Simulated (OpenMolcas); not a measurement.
# doublet H2O+: a chain of runs

Wanted: a single-point energy (ROHF/pcseg-0), then a single-point energy (CASSCF(3,3)/pcseg-0), then the energy (CASPT2(3,3)/pcseg-0), then the energy (SC-NEVPT2(3,3)/pcseg-0), then a single-point energy (MRCI(3,3)/pcseg-0) of doublet H2O+. 

The results are computed with OpenMolcas 26.06.

**What is known from experiment.**

The water molecule has been measured as vapour, isolated in solid neon, and enclosed singly in $\mathrm{C_{60}}$, where the cage alters its properties.

Infrared absorption of solid $\mathrm{H_2O@C_{60}}$ at 5 K puts the bending fundamental $\nu_2$ at $1569.2\ \mathrm{cm^{-1}}$ for ortho and $1571.0\ \mathrm{cm^{-1}}$ for para water, and the symmetric stretch $\nu_1$ at $3573.2$ and $3573.7\ \mathrm{cm^{-1}}$ respectively [2]. The antisymmetric stretch $\nu_3$, an average of two rovibrational lines, is $3659.6\ \mathrm{cm^{-1}}$ [2]. Combination bands lie at $5205.2$ ($\nu_2+\nu_3$), $6716.6$ ($2\nu_2+\nu_3$, 10 K) and $7065.8\ \mathrm{cm^{-1}}$ ($\nu_1+\nu_3$) [2]. The overtones $2\nu_2$, $3105.5\ \mathrm{cm^{-1}}$ at 10 K, and $2\nu_1$, $7027.0\ \mathrm{cm^{-1}}$, are estimates from para lines less their rotational energy [2]. Relative to free water, the cage lowers the bend and its overtone by 1.6% and the other frequencies by about 2.4% [2]. In solid neon at 6.5 K, a water band in the bending region appears at $1595.9\ \mathrm{cm^{-1}}$ [3]. Anharmonicity places the fundamentals of free water below its harmonic wavenumbers, by roughly $180\ \mathrm{cm^{-1}}$ for the stretches and $50\ \mathrm{cm^{-1}}$ for the bend, and the cage shift is additional.

The caged molecule also absorbs at $110\ \mathrm{cm^{-1}}$ through quantised motion of its centre of mass [2]. Fitted ground-state rotational constants, which absorb translation–rotation coupling, are $A=24.15\pm0.17$, $B=15.3\pm0.8$ and $C=8.48\pm0.07\ \mathrm{cm^{-1}}$ [2]. The dipole moment is $0.50\pm0.05$ D from infrared intensities, against $0.51\pm0.05$ D from earlier dielectric measurements [2]. Both are about a quarter of the free-molecule value, a reduction ascribed to the opposing dipole induced in the cage [2].

For $\mathrm{H_2{}^{17}O}$ vapour at 0.1–0.3 Pa, Lamb-dip spectroscopy gives $216698971.73\pm0.02$ MHz for the $1_{11}\leftarrow0_{00}$ line of the $(200)\leftarrow(000)$ overtone, with hyperfine structure removed [4]. This is a single rovibrational line, not the band origin. The $^{17}\mathrm{O}$ quadrupole coupling constants in the excited (200) state are $\chi_{aa}=-8.86\pm0.09$ and $\chi_{bb}=-1.86\pm0.14$ MHz, with $3\sigma$ uncertainties [4].

Electron impact gives an appearance energy of $12.6\pm0.5$ eV for $\mathrm{H_2O^+}$, measured on residual water from a copper carboxylate sample [5]. Emission from excited $\mathrm{H_2O^+}$ in high bending levels begins at $15.8\pm0.3$ eV, compared with an earlier $15.0\pm0.5$ eV [1]; these are not lowest ionisation energies.

Dissociation to $\mathrm{OH}(A\,^2\Sigma^+)$ has an emission threshold of $9.4\pm0.3$ eV, just above the thermochemical minimum, while an earlier measurement gave $9.0\pm0.3$ eV [1]. The two agree within their uncertainties. Balmer-$\alpha$ emission from the hydrogen fragment starts at $17.74\pm0.3$ eV, and emission from $\mathrm{OH^+}(A\,^3\Pi)$ at about $23.0\pm0.3$ eV [1]. The latter exceeds its thermochemical minimum by more than 1 eV, so it is better read as an onset of detectable emission than as a reaction energy.

Sources

[1] "Diagnostics of collisions between electrons and water molecules in near-ultraviolet and visible wavelengths" (2019, arXiv:1909.08878)
[2] "Infrared spectroscopy of endohedral water in C$_{60}$" (2021, arXiv:2102.06389)
[3] "Separate silicate and carbonaceous solids formed from mixed atomic and molecular species diffusing in neon ice" (2020, arXiv:2002.10728)
[4] "Hyperfine-Resolved Near-Infrared Spectra of H217O" (2021, doi:10.1021/acs.jpca.1c05681)
[5] "Electron interaction with copper(II) carboxylate compounds" (2018, doi:10.3762/bjnano.9.38)

The runs below aren't set against these values.

## 1. The system as given

The species is H2O+ (3 atoms), meant as a doublet with charge +1. As SMILES of the parent species, `O`. The coordinates come from a PBE0-D4/def2-TZVP relaxation. That shape belongs to the parent species and isn't relaxed for this state.

Bond lengths: O1–H2 0.960 Å, O1–H3 0.960 Å. Angles: H2–O1–H3 105.1°.

## 2. A single-point energy at ROHF/pcseg-0 (run 1)

geom.xyz reads:

```xyz
3

O     -0.302700     0.200200    -0.140600
H      0.466500     0.548400     0.315300
H     -0.163800    -0.748600    -0.174700
```

step1.inp reads:

```
&GATEWAY
  BasLib
  $CurrDir
  Coord
  geom.xyz
  Basis
  pcseg-0
  Group
  NoSym

&SEWARD

&SCF
  UHF
  Charge
  1
  Spin
  2
  Scramble
  0.25
  PrOrbitals
  1 1

&RASSCF
  FileOrb
  $Project.UnaOrb
  Spin
  2
  Nactel
  1 0 0
  Inactive
  4
  Ras2
  1
  OutOrbitals
  Canonical
  OrbListing
  Nothing
```

The basis set pcseg-0 is read from a file made from the Basis Set Exchange's data (not shown).

Run with:

```
$ export MOLCAS_MEM=1860
$ pymolcas step1.inp > step1.log
```

The program printed:

```text
--- Start Module: gateway ---
[...]
--- Stop Module: gateway /rc=_RC_ALL_IS_WELL_ ---
[...]
      Basis functions           13
[...]
--- Start Module: scf ---
[...]
       Convergence after  16 Iterations
[...]
::    Total SCF energy                                -75.3701771386
[...]
      Total spin, S                                     0.5023012302
[...]
--- Stop Module: scf /rc=_RC_ALL_IS_WELL_ ---
--- Start Module: rasscf ---
[...]
      Number of active orbitals                  1
[...]
      Spin quantum number                      0.5
[...]
      Active orbitals                            1
[...]
      Number of CSFs                             1
[...]
      Number of root(s) required                 1
[...]
      Convergence after  5 iterations
[...]
      printout of CI-coefficients larger than  0.05 for root  1
      energy=     -75.368205
      conf/sym  1     Coeff  Weight
             1  u   1.00000 1.00000
      Natural orbitals and occupation numbers for root  1
      sym 1:   1.000000
      ************************************************************************************************************************
      *                                                    Final results                                                     *
[...]
::    RASSCF root number  1 Total energy:    -75.36820527
[...]
      Total electronic charge=    9.000000
      Total            charge=    1.000000
[...]
      Dipole Moment (debye):
      Origin of the operator (angstrom)=   -0.2519    0.1666   -0.1170
                   X=  2.3355E+00               Y= -1.5446E+00               Z=  1.0848E+00           Total=  3.0029E+00
      Center of Charge (angstrom)
[...]
--- Stop Module: rasscf /rc=_RC_ALL_IS_WELL_ ---
[...]
```

It took 2 s on 1 thread of Arm Neoverse V2, shared host; peak memory 0.37 GiB.

## 3. The energy at CASSCF(3,3)/pcseg-0 (run 2)

geom.xyz is that of step 2.

step2.inp reads:

```
* H2O CASSCF
&GATEWAY
BasLib=$CurrDir
Coord=geom.xyz
Basis=pcseg-0
Group=NoSym
&SEWARD
&RASSCF
FileOrb=$CurrDir/step1.RasOrb
Spin=2
Nactel=3 0 0
Inactive=3
Ras2=3
OrbListing=Nothing
OrbAppear=Compact
```

The basis set pcseg-0 is read from a file made from the Basis Set Exchange's data (not shown).

Run with:

```
$ export MOLCAS_MEM=1860
$ pymolcas step2.inp > step2.log
```

The program printed:

```text
--- Start Module: gateway ---
[...]
--- Stop Module: gateway /rc=_RC_ALL_IS_WELL_ ---
--- Start Module: seward ---
[...]
      Basis functions           13
--- Stop Module: seward /rc=_RC_ALL_IS_WELL_ ---
--- Start Module: rasscf ---
[...]
      Number of active orbitals                  3
[...]
      Spin quantum number                      0.5
[...]
      Active orbitals                            3
[...]
      Number of CSFs                             8
[...]
      Number of root(s) required                 1
[...]
      Convergence after 29 iterations
[...]
      printout of CI-coefficients larger than  0.05 for root  1
      energy=     -75.389967
      conf/sym  111     Coeff  Weight
             1  2u0   0.99504 0.99010
             8  0u2   0.09280 0.00861
      Natural orbitals and occupation numbers for root  1
      sym 1:   1.981486   1.000000   0.018514
      ************************************************************************************************************************
      *                                                    Final results                                                     *
[...]
::    RASSCF root number  1 Total energy:    -75.38996747
[...]
      Total electronic charge=    9.000000
      Total            charge=    1.000000
[...]
      Dipole Moment (debye):
      Origin of the operator (angstrom)=   -0.2519    0.1666   -0.1170
                   X=  2.2539E+00               Y= -1.5830E+00               Z=  1.0363E+00           Total=  2.9428E+00
      Center of Charge (angstrom)
[...]
--- Stop Module: rasscf /rc=_RC_ALL_IS_WELL_ ---
[...]
```

Wall time 1.8 s (1 thread of Arm Neoverse V2, shared host); peak memory 0.37 GiB.

## 4. A single-point energy at CASPT2(3,3)/pcseg-0 (run 3)

geom.xyz is that of step 3.

step3.input reads:

```
>>> EXPORT MOLCAS_PRINT=2
&GATEWAY
BasLib
$CurrDir
Coord
geom.xyz
Basis
pcseg-0
Group
NoSym
&SEWARD
&RASSCF
FileOrb
$CurrDir/step2.RasOrb
Spin
2
Nactel
3 0 0
Inactive
3
Ras2
3
OrbListing
Nothing
OrbAppear
Compact
&CASPT2
Imaginary
0.1
Frozen
1
```

The basis set pcseg-0 is read from a file made from the Basis Set Exchange's data (not shown).

Run with:

```
$ export MOLCAS_MEM=1860
$ pymolcas step3.input > step3.log
```

The program printed:

```text
--- Start Module: gateway ---
[...]
--- Stop Module: gateway /rc=_RC_ALL_IS_WELL_ ---
[...]
      Basis functions           13
[...]
--- Start Module: rasscf ---
[...]
      Number of active orbitals                  3
[...]
      Spin quantum number                      0.5
[...]
      Active orbitals                            3
[...]
      Number of CSFs                             8
[...]
      Number of root(s) required                 1
[...]
      Convergence after  4 iterations
[...]
      printout of CI-coefficients larger than  0.05 for root  1
      energy=     -75.389967
      conf/sym  111     Coeff  Weight
             1  2u0   0.99504 0.99010
             8  0u2   0.09280 0.00861
      Natural orbitals and occupation numbers for root  1
      sym 1:   1.981486   1.000000   0.018514
      ************************************************************************************************************************
      *                                                    Final results                                                     *
[...]
::    RASSCF root number  1 Total energy:    -75.38996747
[...]
      Total electronic charge=    9.000000
      Total            charge=    1.000000
[...]
      Dipole Moment (debye):
      Origin of the operator (angstrom)=   -0.2519    0.1666   -0.1170
                   X=  2.2539E+00               Y= -1.5830E+00               Z=  1.0363E+00           Total=  2.9428E+00
      Center of Charge (angstrom)
[...]
--- Stop Module: rasscf /rc=_RC_ALL_IS_WELL_ ---
--- Start Module: caspt2 ---
[...]
 ###    WARNING: User changed nr of frozen orbitals.                         ###
 ###############################################################################
[...]
      E2 (Variational):          -0.0780661167
      Total energy:             -75.4680335917
[...]
      Reference weight:           0.98110
[...]
::    CASPT2 Root  1     Total energy:    -75.46803359
[...]
--- Stop Module: caspt2 /rc=_RC_ALL_IS_WELL_ ---
[...]
```

Wall time 1.5 s (1 thread of Arm Neoverse V2, shared host); peak memory 0.37 GiB.

## 5. The energy at SC-NEVPT2(3,3)/pcseg-0 (run 4)

geom.xyz is that of step 4.

step4.input reads:

```
&GATEWAY
 BasLib=$CurrDir
 Coord=geom.xyz
 Basis=pcseg-0
 Group=NoSym

&SEWARD

&RASSCF
 FileOrb=$CurrDir/step2.RasOrb
 Spin=2
 Nactel=3 0 0
 Inactive=3
 Ras2=3
 OrbListing=Nothing
 OrbAppear=Compact

&CASPT2
 SC-NEVPT2
 Frozen=1
```

The basis set pcseg-0 is read from a file made from the Basis Set Exchange's data (not shown).

Run with:

```
$ export MOLCAS_MEM=1860
$ pymolcas step4.input > step4.log
```

The program printed:

```text
--- Start Module: gateway ---
[...]
--- Stop Module: gateway /rc=_RC_ALL_IS_WELL_ ---
[...]
      Basis functions           13
[...]
--- Start Module: rasscf ---
[...]
      Number of active orbitals                  3
[...]
      Spin quantum number                      0.5
[...]
      Active orbitals                            3
[...]
      Number of CSFs                             8
[...]
      Number of root(s) required                 1
[...]
      Convergence after  4 iterations
[...]
      printout of CI-coefficients larger than  0.05 for root  1
      energy=     -75.389967
      conf/sym  111     Coeff  Weight
             1  2u0   0.99504 0.99010
             8  0u2   0.09280 0.00861
      Natural orbitals and occupation numbers for root  1
      sym 1:   1.981486   1.000000   0.018514
      ************************************************************************************************************************
      *                                                    Final results                                                     *
[...]
::    RASSCF root number  1 Total energy:    -75.38996747
[...]
      Total electronic charge=    9.000000
      Total            charge=    1.000000
[...]
      Dipole Moment (debye):
      Origin of the operator (angstrom)=   -0.2519    0.1666   -0.1170
                   X=  2.2539E+00               Y= -1.5830E+00               Z=  1.0363E+00           Total=  2.9428E+00
      Center of Charge (angstrom)
[...]
--- Stop Module: rasscf /rc=_RC_ALL_IS_WELL_ ---
--- Start Module: caspt2 ---
[...]
 ###    WARNING: User changed nr of frozen orbitals.                         ###
 ###############################################################################
[...]
      E2 (Variational):          -0.0794614890
[...]
      E2 (Variational):          -0.0790893669
      Total energy:             -75.4690568419
[...]
      Reference weight:           0.98064
[...]
::    SC-NEVPT2 Root  1     Total energy:    -75.46905684
[...]
--- Stop Module: caspt2 /rc=_RC_ALL_IS_WELL_ ---
[...]
```

Wall time 1.5 s (1 thread of Arm Neoverse V2, shared host); peak memory 0.37 GiB.

## 6. The energy at MRCI(3,3)/pcseg-0 (run 5)

geom.xyz is that of step 5.

step5.inp reads:

```
>>> EXPORT MOLCAS_PRINT=2
&GATEWAY
BASLIB = $CurrDir
COORD = geom.xyz
BASIS = pcseg-0
GROUP = NoSym
&SEWARD
&RASSCF
FILEORB = $CurrDir/step2.RasOrb
SPIN = 2
NACTEL = 3 0 0
INACTIVE = 3
RAS2 = 3
ORBLISTING = Nothing
ORBAPPEAR = Compact
&MOTRA
LUMORB
FROZEN = 1
&GUGA
ELECTRONS = 7
SPIN = 2
INACTIVE = 2
ACTIVE = 3
CIALL = 1
&MRCI
SDCI
```

The basis set pcseg-0 is read from a file made from the Basis Set Exchange's data (not shown).

Run with:

```
$ export MOLCAS_MEM=1860
$ pymolcas step5.inp > step5.log
```

The program printed:

```text
--- Start Module: gateway ---
[...]
--- Stop Module: gateway /rc=_RC_ALL_IS_WELL_ ---
[...]
      Basis functions           13
[...]
      Number of active orbitals                  3
[...]
      Spin quantum number                      0.5
[...]
      Active orbitals                            3
[...]
      Number of CSFs                             8
[...]
      Number of root(s) required                 1
[...]
      Convergence after  4 iterations
[...]
      printout of CI-coefficients larger than  0.05 for root  1
      energy=     -75.389967
      conf/sym  111     Coeff  Weight
             1  2u0   0.99504 0.99010
             8  0u2   0.09280 0.00861
      Natural orbitals and occupation numbers for root  1
      sym 1:   1.981486   1.000000   0.018514
      ************************************************************************************************************************
      *                                                    Final results                                                     *
[...]
::    RASSCF root number  1 Total energy:    -75.38996747
[...]
      Dipole Moment (debye):
      Origin of the operator (angstrom)=   -0.2519    0.1666   -0.1170
                   X=  2.2539E+00               Y= -1.5830E+00               Z=  1.0363E+00           Total=  2.9428E+00
      Center of Charge (angstrom)
[...]
      *** WARNING: Default frozen orbitals is overwritten by user input.
      *** Default values:   1
[...]
--- Start Module: guga ---
[...]
--- Stop Module: guga /rc=_RC_ALL_IS_WELL_ ---
--- Start Module: mrci ---
[...]
       (But an ACPF correction will be computed)
       USE THE DEFAULT ACPF G-VALUE GFAC=  0.28571428571428570
[...]
                      CI ENERGY:   -75.47514735
[...]
                ACPF CORRECTION:    -0.00151434
[...]
      Total electronic charge=    9.000000
      Total            charge=    1.000000
[...]
     ACPF CORRECTION:     -0.00151434
[...]
  CI State   1     Total energy:    -75.47514735     QDav:     -0.00213526     QACPF:     -0.00151434
[...]
--- Stop Module: mrci /rc=_RC_ALL_IS_WELL_ ---
[...]
```

It took 1.6 s on 1 thread of Arm Neoverse V2, shared host; peak memory 0.37 GiB.

## 7. What came out

```
                         quantity                                                                value
run 1, ROHF/pcseg-0: total energy                                                         -75.36821 Eh
       run 2, CASSCF(3,3)/pcseg-0  no result (a known fault or a wrong state: its values are left out)
       run 3, CASPT2(3,3)/pcseg-0  no result (a known fault or a wrong state: its values are left out)
    run 4, SC-NEVPT2(3,3)/pcseg-0  no result (a known fault or a wrong state: its values are left out)
         run 5, MRCI(3,3)/pcseg-0  no result (a known fault or a wrong state: its values are left out)
```

**Reading.** 4 of the 5 runs ended normally but are set aside, since settings or state are in doubt.
